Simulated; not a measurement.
Skutterudite CoSb3 was calculated with PBEsol (plane waves, PAW).

Total energies, extrapolated to zero smearing (they compare only within this program, potentials and cutoff):

Magnetic elements are taken in their magnetic phases.

```json
[
 {"system": "skutterudite CoSb3, relaxed", "energy (eV/atom)": "-6079.5367"},
 {"system": "hcp Co", "energy (eV/atom)": "-5092.9951"},
 {"system": "rhombohedral A7 Sb", "energy (eV/atom)": "-6408.0860"}
]
```

Work out the formation enthalpy per atom.

ΔH_f ≈ ΔE = -6079.5367 − [1 × (-5092.9951) + 3 × (-6408.0860)]/4 = -0.223 eV/atom (0 K, no vibrations). The reference value is -0.17 eV/atom (measured, 298 K, not corrected to a static lattice; as tabulated in Zhang et al. (2018), doi:10.1038/s41524-018-0065-z), a difference of -0.053 eV/atom.

Spin–orbit coupling, which matters for such heavy atoms, is left out.

The PAW data were made under PBE.
